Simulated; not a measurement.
Ag$_{2}$O:
```xyz
6
Lattice="4.7063 0.0000 0.0000 0.0000 4.7063 0.0000 0.0000 0.0000 4.7063" Properties=species:S:1:pos:R:3 pbc="T T T"
Ag     3.5298     3.5298     3.5298
Ag     3.5298     1.1766     1.1766
Ag     1.1766     1.1766     3.5298
Ag     1.1766     3.5298     1.1766
O      0.0000     0.0000     0.0000
O      2.3532     2.3532     2.3532
```

Relaxed with PBEsol. Special points in fractions of this cell's reciprocal vectors: Γ (0.000, 0.000, 0.000); X (0.000, 0.500, 0.000); M (0.500, 0.500, 0.000); R (0.500, 0.500, 0.500).

**Question.** List the band energies nearest the Fermi level at these points for the unnamed program at the PBEsol level (PAW).

**Answer.** In eV from the Fermi level; about four levels below and three above (degenerate sets whole), none deeper than 8.9 eV; points with the same levels are listed once.

```json
[
 {"k": "Γ", "below": "-0.04 -0.03 -0.03 -0.03", "above": "1.84 1.84 7.21 7.21 7.21"},
 {"k": "X", "below": "-1.69 -1.69 -0.52 -0.52", "above": "2.01 2.01 4.61 4.61"},
 {"k": "M", "below": "-1.71 -1.71 -0.88 -0.88", "above": "1.97 1.97 3.65 3.65"},
 {"k": "R", "below": "-1.78 -0.73 -0.73 -0.73", "above": "2.39 2.39 2.39"}
]
```

Space group Pn-3m. The PBEsol relaxation kept the symmetry of its start. At this level the phase is mechanically unstable. The run is not spin-polarised. The measured gap is 1.20 eV (photoconductivity; temperature not stated; as given in Jiangang He, Cesare Franchini, Journal of Physics Condensed Matter (2017), arXiv:1706.08159), which this level misses. The Fermi level of a semimetal is unsure by some 0.05 eV on such meshes. Scalar-relativistic: spin–orbit coupling is off unless named, which matters more the heavier the elements.

Potentials: the later of the program's two PAW sets.
